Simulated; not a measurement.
# CH3Si+ (singlet): one geometry, many settings

Aim: run CH3Si+ (singlet) at one geometry under a spread of methods and options, and see what each costs and gives.

The runs use an electronic-structure code, Gaussian basis; the settings change from run to run.

17 further runs of the same task are left out: 6 that didn't finish, 11 set aside as unsound or not needed.

### 1 The geometry

The geometry is a PBE0/def2-TZVP stationary point (not a proven minimum) of the parent state, kept for this charge and spin.

5 atoms, charge 1, spin multiplicity 1.

Atoms are counted from 1 here; the program's logs count them from 0.

Bond lengths: Si1–C2 1.890 Å, Si1–H3 1.488 Å, Si1–H4 1.488 Å, Si1–H5 1.492 Å. Angles: C2–Si1–H3 112.5°, C2–Si1–H4 112.5°, C2–Si1–H5 101.7°, H3–Si1–H4 109.7°, H3–Si1–H5 110.2°, H4–Si1–H5 110.2°.

### 2 MP2 on UHF/cc-pVDZ

in.yaml reads:

```yaml
crystal:
  periodic: [false, false, false]
  atoms:
    - {symbol: Si, position_ang: [-0.002716, 0.000000, 0.492711]}
    - {symbol: C, position_ang: [0.023717, -0.000001, -1.396758]}
    - {symbol: H, position_ang: [0.630455, -1.216386, 1.069825]}
    - {symbol: H, position_ang: [0.630650, 1.216284, 1.069826]}
    - {symbol: H, position_ang: [-1.468051, 0.000117, 0.775218]}
basis:
  gaussian: {orbitals: cc-pVDZ, fitting: {mean_field: def2-universal-jkfit}}
total_charge: 1
magnetization: {spin_polarized: true, initial_magnetization: 0}
correlation: {method: mp2, electrons: all}
scf: {lower_state_search: full}
output: {forces: true}
```

Launch:

```
$ dft run in.yaml --threads 1 --pin off --events-out ev --progress --plain --max-ram 2393MiB
```

The log of the run:

```text
Functional definition: HF
  name "HF"
  cite "Fock, Z. Phys. 61, 126 (1930) doi:10.1007/BF01340294"
  parent pbe
  exchange = exact_x
  correlation = 0
257 factors; integrals over basis functions are off by at most 3.5e-1 eV
mean field evaluation 1: about -8924.4299 eV, gradient 1.0e1 eV
mean field evaluation 2: about -8925.5774 eV, gradient 3.8e0 eV
mean field evaluation 4: about -8925.8244 eV, gradient 3.6e-1 eV
mean field evaluation 8: about -8926.0099 eV, gradient 1.1e0 eV
mean field evaluation 16: about -8926.4052 eV, gradient 1.6e-6 eV
mean field evaluation 32: about -8925.7056 eV, gradient 3.7e0 eV
mean field evaluation 64: about -8926.3122 eV, gradient 1.5e0 eV
mean field evaluation 96: about -8926.3753 eV, gradient 1.1e0 eV
mean field evaluation 128: about -8926.3550 eV, gradient 7.6e-2 eV
mean field -8926.40516553 eV, -328.0393392986 hartree, gradient 1.6e-6 eV, S^2 0.774077; 16 other end points of the search recorded, 0 dependent functions left out
reference -8926.40516553 eV, -328.0393392986 hartree; 11, 11 occupied and 36, 36 virtual orbitals, 257 factors
second order -4.31289779 eV of doubles, -0.00000000 eV of singles
the calculation of the forces begins
Total energy: -8930.71806332 eV, -328.1978353690 hartree
Atom 0 at    -0.002716     0.000000     0.492711 Å, force     0.098924    -0.000010     2.940740 eV/Å
Atom 1 at     0.023717    -0.000001    -1.396758 Å, force    -0.039809     0.000004    -1.129244 eV/Å
Atom 2 at     0.630455    -1.216386     1.069825 Å, force     0.050288    -0.163026    -0.604317 eV/Å
Atom 3 at     0.630650     1.216284     1.069826 Å, force     0.050314     0.163019    -0.604317 eV/Å
Atom 4 at    -1.468051     0.000117     0.775218 Å, force    -0.159717     0.000013    -0.602863 eV/Å
Dipole moment:     0.024131    -0.000002    -0.290443 e Å
```

Run time: 2 s. Hardware: 1 thread of Arm Neoverse V1, shared host.

From the report: ⟨S²⟩ of the determinant 0.774 (pure singlet: 0.00). The determinant is far from a pure spin state, so its energy mixes those of several spin states (harmless only where they are near-degenerate, as at dissociation).

### 3 MP2 on RHF/def2-SVP

in.yaml, as its differences from that of step 2:

```diff
@@ -9,7 +9,6 @@
 basis:
-  gaussian: {orbitals: cc-pVDZ, fitting: {mean_field: def2-universal-jkfit}}
+  gaussian: {orbitals: def2-SVP}
 total_charge: 1
-magnetization: {spin_polarized: true, initial_magnetization: 0}
-correlation: {method: mp2, electrons: all}
-scf: {lower_state_search: full}
-output: {forces: true}
+magnetization: {spin_polarized: false}
+correlation: {method: mp2, electrons: outside_noble_gas}
+accuracy: high
```

Same command.

The log of the run:

```text
Functional definition: HF
  name "HF"
  cite "Fock, Z. Phys. 61, 126 (1930) doi:10.1007/BF01340294"
  parent pbe
  exchange = exact_x
  correlation = 0
991 factors; integrals over basis functions are off by at most 3.7e-9 eV
mean field evaluation 1: about -8920.8371 eV, gradient 1.5e1 eV
mean field evaluation 2: about -8920.8392 eV, gradient 1.5e1 eV
mean field evaluation 4: about -8922.1449 eV, gradient 2.2e0 eV
mean field evaluation 8: about -8922.1928 eV, gradient 2.1e-4 eV
mean field -8922.19283227 eV, -327.8845389064 hartree, gradient 1.7e-8 eV, S^2 0.000000; 0 other end points of the search recorded, 0 dependent functions left out; unrestricted orbitals would lower it
mean field evaluation 16: about -8922.2069 eV, gradient 1.0e1 eV
6 core orbitals not correlated: weight in the atoms' cores, before any rotation towards them, 1.000 or more for the frozen orbitals, at most 0.000 for the correlated occupied ones
reference -8922.19283227 eV, -327.8845389064 hartree; 5, 5 occupied and 36, 36 virtual orbitals, 991 factors
second order -4.55291566 eV of doubles, -0.00000000 eV of singles
Total energy: -8926.74574793 eV, -328.0518554709 hartree
```

Wall time 0.45 s (1 thread of Arm Neoverse V1, shared host).

### 4 NEVPT2(8,6)/cc-pVDZ

in.yaml, as its differences from that of step 3:

```diff
@@ -9,6 +9,5 @@
 basis:
-  gaussian: {orbitals: def2-SVP}
+  gaussian: {orbitals: cc-pVDZ}
 total_charge: 1
-magnetization: {spin_polarized: false}
-correlation: {method: mp2, electrons: outside_noble_gas}
-accuracy: high
+correlation: {method: sc_nevpt2, electrons: valence, active_space: {window: {electrons: 8, orbitals: 6}, states: [{multiplicity: 1, weights: [1, 1]}, {multiplicity: 3, weights: [1]}]}}
+scf: {lower_state_search: off}
```

Same command.

The log of the run:

```text
Functional definition: HF
  name "HF"
  cite "Fock, Z. Phys. 61, 126 (1930) doi:10.1007/BF01340294"
  parent pbe
  exchange = exact_x
  correlation = 0
these checks for a lower state are left out or cut short: stability, starts, cluster_reference, orbital_swaps, neighbouring_geometries, increment
893 factors; integrals over basis functions are off by at most 2.2e-7 eV
mean field evaluation 1: about -8924.4280 eV, gradient 1.5e1 eV
mean field evaluation 2: about -8924.4298 eV, gradient 1.5e1 eV
mean field evaluation 4: about -8925.7769 eV, gradient 2.3e0 eV
mean field evaluation 8: about -8925.8280 eV, gradient 2.2e-4 eV
mean field -8925.82804297 eV, -328.0181304355 hartree, gradient 2.0e-6 eV, S^2 0.000000; 0 other end points of the search recorded, 0 dependent functions left out
reference -8925.82804297 eV, -328.0181304355 hartree; 11, 11 occupied and 36, 36 virtual orbitals, 893 factors
state -8926.83623610 eV, -328.0551808499 hartree
state -8925.04274582 eV, -327.9892712977 hartree
state -8926.83623610 eV, -328.0551808499 hartree; corrected -8930.55174941 eV, -328.1917234456 hartree
state -8925.04274582 eV, -327.9892712977 hartree; corrected -8928.94882853 eV, -328.1328171898 hartree
state -8926.88156313 eV, -328.0568465875 hartree
state -8926.88156313 eV, -328.0568465875 hartree; corrected -8930.61353836 eV, -328.1939941476 hartree
Total energy: -8930.03803877 eV, -328.1728449277 hartree
Checks for a lower state left out: stability, starts, cluster_reference, orbital_swaps, neighbouring_geometries, increment
```

It took 1.3 s on 1 thread of Arm Neoverse V1, shared host.

From the report: 113 determinants; active occupations (of the averaged states) 2.00, 2.00, 1.96, 1.31, 0.68, 0.05.

### 5 CISD/6-31G*

in.yaml reads:

```yaml
crystal:
  periodic: [false, false, false]
  atoms:
    - {symbol: Si, position_ang: [-0.002716, 0.000000, 0.492711]}
    - {symbol: C, position_ang: [0.023717, -0.000001, -1.396758]}
    - {symbol: H, position_ang: [0.630455, -1.216386, 1.069825]}
    - {symbol: H, position_ang: [0.630650, 1.216284, 1.069826]}
    - {symbol: H, position_ang: [-1.468051, 0.000117, 0.775218]}
basis:
  gaussian: {orbitals: "6-31G*"}
total_charge: 1
correlation: {active_space: {ras: {orbitals: [5, 0, 29], electrons: 10, max_holes: 2, max_particles: 2}, fixed_orbitals: true}}
```

Same command.

The log of the run:

```text
Functional definition: HF
  name "HF"
  cite "Fock, Z. Phys. 61, 126 (1930) doi:10.1007/BF01340294"
  parent pbe
  exchange = exact_x
  correlation = 0
405 factors; integrals over basis functions are off by at most 8.7e-4 eV
mean field evaluation 1: about -8923.9428 eV, gradient 1.5e1 eV
mean field evaluation 2: about -8923.9504 eV, gradient 1.5e1 eV
mean field evaluation 4: about -8925.2611 eV, gradient 2.2e0 eV
mean field evaluation 8: about -8925.3091 eV, gradient 2.6e-4 eV
mean field -8925.30910133 eV, -327.9990596819 hartree, gradient 3.9e-6 eV, S^2 0.000000; 0 other end points of the search recorded, 0 dependent functions left out
reference -8925.30910133 eV, -327.9990596819 hartree; 11, 11 occupied and 29, 29 virtual orbitals, 405 factors
state -8930.23748976 eV, -328.1801746163 hartree
Total energy: -8930.23748976 eV, -328.1801746163 hartree
```

Run time: 0.63 s. Hardware: 1 thread of Arm Neoverse V1, shared host.

From the report: 15,388 determinants.

### 6 CCSDTQ/STO-3G

in.yaml, as its differences from that of step 5:

```diff
@@ -9,4 +9,7 @@
 basis:
-  gaussian: {orbitals: "6-31G*"}
+  gaussian: {orbitals: STO-3G}
 total_charge: 1
-correlation: {active_space: {ras: {orbitals: [5, 0, 29], electrons: 10, max_holes: 2, max_particles: 2}, fixed_orbitals: true}}
+magnetization: {spin_polarized: true, initial_magnetization: 0}
+hamiltonian: {xc: {name: PBE0}}
+correlation: {method: ccsdtq, electrons: outside_noble_gas, diis_vectors: 4}
+scf: {lower_state_search: off}
```

Same command.

The log of the run:

```text
Functional definition: PBE0
  name "PBE0"
  cite "Adamo & Barone, J. Chem. Phys. 110, 6158 (1999) doi:10.1063/1.478522"
  cite "Perdew, Burke & Ernzerhof, Phys. Rev. Lett. 77, 3865 (1996) doi:10.1103/PhysRevLett.77.3865"
  parent pbe
  parameter a = 0.25
  parameter kappa = 0.804
  parameter beta = 0.06672455060314922
  exchange = (1 - a)*pbe_x(kappa = kappa, mu = beta*pi^2/3) + a*exact_x
  correlation = pbe_c(beta = beta)
these checks for a lower state are left out or cut short: stability, starts, cluster_reference, orbital_swaps, neighbouring_geometries, increment
288 factors; integrals over basis functions are off by at most 2.4e-8 eV
mean field evaluation 1: about -8840.1103 eV, gradient 6.9e0 eV
mean field evaluation 2: about -8840.0781 eV, gradient 6.9e0 eV
mean field evaluation 4: about -8840.5486 eV, gradient 1.5e0 eV
mean field evaluation 8: about -8840.5640 eV, gradient 1.9e-3 eV
mean field -8840.56396554 eV, -324.8847333842 hartree, gradient 4.4e-6 eV, S^2 0.000000; 0 other end points of the search recorded, 0 dependent functions left out
6 core orbitals not correlated: weight in the atoms' cores, before any rotation towards them, 0.999 or more for the frozen orbitals, at most 0.000 for the correlated occupied ones
reference -8823.83969053 eV, -324.2701276136 hartree; 5, 5 occupied and 6, 6 virtual orbitals, 288 factors
second order -2.47553677 eV of doubles, -0.35644248 eV of singles
cycle   1  -3.15251923 eV  change   -3.4e-1 eV  update   1.3e-1
cycle   2  -3.51136921 eV  change   -3.6e-1 eV  update   9.8e-2
cycle   3  -3.83795329 eV  change   -3.3e-1 eV  update   3.3e-2
cycle   4  -3.86385470 eV  change   -2.6e-2 eV  update   2.4e-2
cycle   5  -3.86839923 eV  change   -4.5e-3 eV  update   1.3e-2
cycle   6  -3.87133338 eV  change   -2.9e-3 eV  update   7.5e-3
cycle   7  -3.87226785 eV  change   -9.3e-4 eV  update   6.3e-3
cycle   8  -3.87285862 eV  change   -5.9e-4 eV  update   6.7e-3
cycle   9  -3.87294962 eV  change   -9.1e-5 eV  update   2.6e-3
cycle  10  -3.87305001 eV  change   -1.0e-4 eV  update   4.2e-4
cycle  11  -3.87306966 eV  change   -2.0e-5 eV  update   3.2e-4
cycle  12  -3.87328801 eV  change   -2.2e-4 eV  update   2.0e-4
cycle  13  -3.87332227 eV  change   -3.4e-5 eV  update   1.5e-4
cycle  14  -3.87327231 eV  change    5.0e-5 eV  update   1.3e-4
cycle  15  -3.87326220 eV  change    1.0e-5 eV  update   9.1e-5
cycle  16  -3.87324054 eV  change    2.2e-5 eV  update   4.7e-5
cycle  17  -3.87322195 eV  change    1.9e-5 eV  update   3.1e-5
cycle  18  -3.87320545 eV  change    1.6e-5 eV  update   3.0e-5
cycle  19  -3.87320451 eV  change    9.4e-7 eV  update   2.1e-5
cycle  20  -3.87320549 eV  change   -9.9e-7 eV  update   1.8e-5
cycle  21  -3.87320331 eV  change    2.2e-6 eV  update   8.0e-6
cycle  22  -3.87320595 eV  change   -2.6e-6 eV  update   4.1e-6
cycle  23  -3.87320798 eV  change   -2.0e-6 eV  update   5.7e-6
cycle  24  -3.87320696 eV  change    1.0e-6 eV  update   2.1e-6
cycle  25  -3.87320729 eV  change   -3.3e-7 eV  update   1.3e-6
cycle  26  -3.87320800 eV  change   -7.0e-7 eV  update   1.4e-6
cycle  27  -3.87320764 eV  change    3.6e-7 eV  update   8.7e-7
Total energy: -8827.71289817 eV, -324.4124653690 hartree
Checks for a lower state left out: stability, starts, cluster_reference, orbital_swaps, neighbouring_geometries, increment
```

Wall time 19 s (1 thread of Arm Neoverse V1, shared host); peak memory 0.28 GiB.

From the report: ⟨S²⟩ of the determinant 0.000 (pure singlet: 0.00); correlation -3.8732 eV; T1 0.026; largest double amplitude 0.11. The orbitals are Kohn-Sham ones, so correlation energy and T1 don't compare with those on Hartree-Fock orbitals.

### 7 All runs side by side

| level | correlated | functions | energy (eV) | time |
| --- | --- | --- | --- | --- |
| MP2 on UHF/cc-pVDZ | all | 47 | -8930.7181 | 2 s |
| MP2 on RHF/def2-SVP | outside noble gas | 47 | -8926.7457 | 0.45 s |
| NEVPT2(8,6)/cc-pVDZ (mean of several states) | valence | 47 | -8930.0380 | 1.3 s |
| CISD/6-31G* | outside noble gas | 40 | -8930.2375 | 0.63 s |
| CCSDTQ/STO-3G (on PBE0 orbitals) | outside noble gas | 17 | -8827.7129 | 19 s |

### 8 What came out

```
quantity                                   value
    runs                                       5
quickest             MP2 on RHF/def2-SVP, 0.45 s
 slowest  CCSDTQ/STO-3G (on PBE0 orbitals), 19 s
```

Total energies in different bases, with other cores or another treatment of relativity can't be set against each other. CCSDTQ/STO-3G (on PBE0 orbitals) took 42 times as long as MP2 on RHF/def2-SVP; the jobs differ in more than the method.
